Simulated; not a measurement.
**CHN: energies up the ladder**

Aim: energies up the ladder, for CHN, with the cost of each level.

Method: the levels named in each step.

### Step 1. The starting structure

Bond lengths: C1–N2 1.138 Å, C1–H3 1.058 Å. Angles: N2–C1–H3 180.0°.

Structure file:

```xyz
3

C     0.0000    0.0000   -0.0264
N     0.0000    0.0000    1.1112
H     0.0000    0.0000   -1.0848
```

### Step 2. A rough first relaxation, PBE-D4/def2-SVP

input.yaml

```yaml
crystal:
  periodic: [false, false, false]
  atoms:
    - { symbol: C, position_ang: [0.0, 0.0, -0.0264] }
    - { symbol: "N", position_ang: [0.0, 0.0, 1.11118] }
    - { symbol: H, position_ang: [0.0, 0.0, -1.08478] }
basis:
  gaussian: { orbitals: def2-SVP }
hamiltonian:
  xc: pbe
  dispersion: d4
relax:
  f_tol: 0.03
  max_steps: 200
```

The run is started by

```bash
dft run input.yaml --threads 2 --pin off --max-ram 5120MiB --backend cpu --events-out ev --progress --plain --runs-dir out
```

Further steps of the session: Relaxation, PBE0-D4/def2-TZVPP; Frequencies, PBE0-D4/def2-TZVPP; Single point, PBE-D4/def2-TZVPP; Single point, r2SCAN-D4/def2-TZVPP; Single point, B3LYP-D4/def2-TZVPP; Single point, wB97M-V/def2-TZVPP; Single point, B2PLYP/def2-TZVPP; Single point, LDA/def2-TZVPP; Single point, PBE0-D4/def2-SVP; Single point, PBE-D4/def2-SVP; Single point, CCSD(T)/def2-TZVPP; Single point, CCSD(T)/def2-QZVPP; The cation of multiplicity 2 at the same geometry, PBE0-D4/def2-TZVPP; The cation of multiplicity 2 at the same geometry, PBE-D4/def2-TZVPP; The cation of multiplicity 2 at the same geometry, r2SCAN-D4/def2-TZVPP; The cation of multiplicity 2 at the same geometry, B3LYP-D4/def2-TZVPP; The cation of multiplicity 2 at the same geometry, wB97M-V/def2-TZVPP; The cation of multiplicity 2 at the same geometry, B2PLYP/def2-TZVPP; The cation of multiplicity 2 at the same geometry, CCSD(T)/def2-TZVPP; The cation of multiplicity 2 at the same geometry, CCSD(T)/def2-QZVPP.

**Question.** What will these runs give? Wanted: C1–N2 at PBE0-D4/def2-TZVPP; frequencies at PBE0-D4/def2-TZVPP; vertical ionisation energy, CCSD(T)/CBS.

**Answer**, as computed:

| quantity | value |
| --- | --- |
| C1–N2 at PBE0-D4/def2-TZVPP | 1.146 Å |
| frequencies at PBE0-D4/def2-TZVPP | 777 to 3456 cm⁻¹ |
| vertical ionisation energy, CCSD(T)/CBS | 13.891 eV |

What this shows: Measured dipole moment of CHN: 2.98 D (NIST CCCBDB Release 22 (SRD 101), experimental dipoles). This calculation gives 3.03 D (+1.5 %). That is PBE0-D4/def2-TZVPP. No mode is imaginary, so the geometry is a minimum. For the vertical ionisation energy, CCSD(T)/def2-QZVPP comes nearest to CCSD(T)/CBS (-0.05 eV) and wB97M-V/def2-TZVPP is farthest (-0.27 eV). Measured ionisation energy of CHN: 13.61 eV (NIST CCCBDB values in ase.data.cccbdb_ip). This calculation gives 13.89 eV (+0.28 eV). 2 values of this kind are on record in papers (13.6 to 13.61 eV); this one was drawn at random among those near the lowest. The calculated value is vertical, without zero-point energy; a measured adiabatic one lies lower.

**Sources of the measured values.**

In solid argon at 5 K, infrared absorption places the bend of HCN at 720.9 ± 0.2 cm⁻¹, the C–N stretch of the isolated molecule at 2093.1 cm⁻¹ and the C–H stretch at 3305.5 ± 0.2 cm⁻¹ [3]. Gaseous HCN formed by 193 nm photolysis of methyl cyanoformate emits near 700 cm⁻¹ (bend), 1410 cm⁻¹ (bend overtone) and 3310 cm⁻¹ (C–H stretch), bands that emerge only after spectral reconstruction [1]. The two C–H positions agree within the 12 cm⁻¹ resolution of the emission spectra. The difference in the bend is no measure of the matrix shift, as the emission band lies at the edge of the detected range and the gas-phase fundamental is roughly 710 cm⁻¹. A harmonic calculation should place the C–H stretch roughly 130 cm⁻¹ above the observed fundamental. In circumstellar gas around V4334 Sgr, low-resolution absorption features at 14.03 and 14.14 µm are assigned to the 2ν₂–ν₂ hot band of H¹²CN and the Q branch of H¹³CN [2].

For HCN in a large excess of solid NH₃, isothermal infrared kinetics between 60 and 105 K give an Arrhenius activation energy of 2.7 ± 0.4 kJ/mol for the formation of NH₄⁺CN⁻, with a prefactor of only 0.016 s⁻¹ [4]. So small a prefactor suggests an effective energy for the ice, not the barrier of an elementary gas-phase step.

Sources

[1] "Predissociation of methyl cyanoformate: The HCN and HNC channels" (2016, arXiv:1606.06230)
[2] "The infrared view of dust and molecules around V4334 Sgr (Sakurai's Object): a 20-year retrospective" (2020, arXiv:2002.00907)
[3] "Cyanides, Isocyanides, and Hydrides of Zn, Cd and Hg from Metal Atom and HCN Reactions: Matrix Infrared Spectra and Electronic Structure Calculations" (2021, doi:10.1002/cphc.202100011)
[4] "The thermal reactivity of HCN and NH3 in interstellar ice analogues" (2012, arXiv:1210.7066)

NIST CCCBDB Release 22 (SRD 101), experimental dipoles reports, for the gas of CHN: dipole moment 2.98 D.

From NIST CCCBDB values in ase.data.cccbdb_ip, for the gas of CHN: ionisation energy 13.61 eV (vertical).

Timing: 19 of the runs behind this (inputs of 3 atoms) needed 0.12 to 6.8 s of wall time each (median 0.62 s), on 2 threads of Arm Neoverse V2 or Intel Xeon 6975P-C (Granite Rapids). For example: PBE-D4/def2-SVP single point, 0.12 s; LDA/def2-TZVPP single point, 0.13 s; B3LYP-D4/def2-TZVPP single point, 0.19 s; r2SCAN-D4/def2-TZVPP single point, 0.34 s; wB97M-V/def2-TZVPP single point, 0.49 s; PBE0-D4/def2-TZVPP vibrational analysis, 4.6 s. The times give a sense of scale, and aren't a controlled comparison. The hosts were shared, so the times are rough. The program was a development build.
